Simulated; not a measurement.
According to DFT-PBE with PAW potentials, AlNi in the CsCl type structure (Pm-3m) relaxes to a = 2.893 Å. Against the elements it lies at -0.65 eV/atom, with no fitted shifts.

Electronic character: metallic (no gap).

An equation-of-state fit gives a bulk modulus of 159 GPa.

Measured, for comparison: a (Å) 2.882 [static lattice; 0 K; as given in H. Levämäki, M. P. J. Punkkinen, K. Kokko et al., Physical Review B (2014), arXiv:1402.3671] against 2.893; B₀ (GPa) 156 [room temperature; as given in arXiv:1910.09660] against 159; ΔH_f (eV/atom) -0.64 [room temperature; 298 K; as given in Amanda Wang, Ryan Kingsbury, Matthew McDermott et al., Scientific Reports (2021), doi:10.1038/s41598-021-94550-5] against -0.65. The calculation is for a static lattice.

The PBE relaxation kept the symmetry of its start. The run is not spin-polarised. The references are the lowest solids computed at this level, not always the standard phases.

Potentials: the earlier of the program's two PAW sets.
